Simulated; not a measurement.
With PBE+D3(BJ) in a plane-wave PAW code, Mg in the hcp (Mg type) structure (P6_3/mmc) relaxes to a = 3.151 Å, c = 5.048 Å. Mg has 12 nearest neighbours from 3.11 Å (anticuboctahedral).

Electronic character: metallic (no gap).

Measured, for comparison: V (Å³/atom) 22.65 [static lattice; 0 K; as given in K. Lejaeghere, V. Van Speybroeck, G. Van Oost et al., Critical reviews in solid state and materials sciences (2013), arXiv:1204.2733] against 21.70. The calculation is for a static lattice.

The cell was relaxed with PBE+D3(BJ) under the symmetry of its start. The pairwise dispersion correction was not fitted to metals. Axis ratios of metals converge slowly with the k-mesh, so a and c are less sure than the volume.

Potentials: the earlier of the program's two PAW sets.
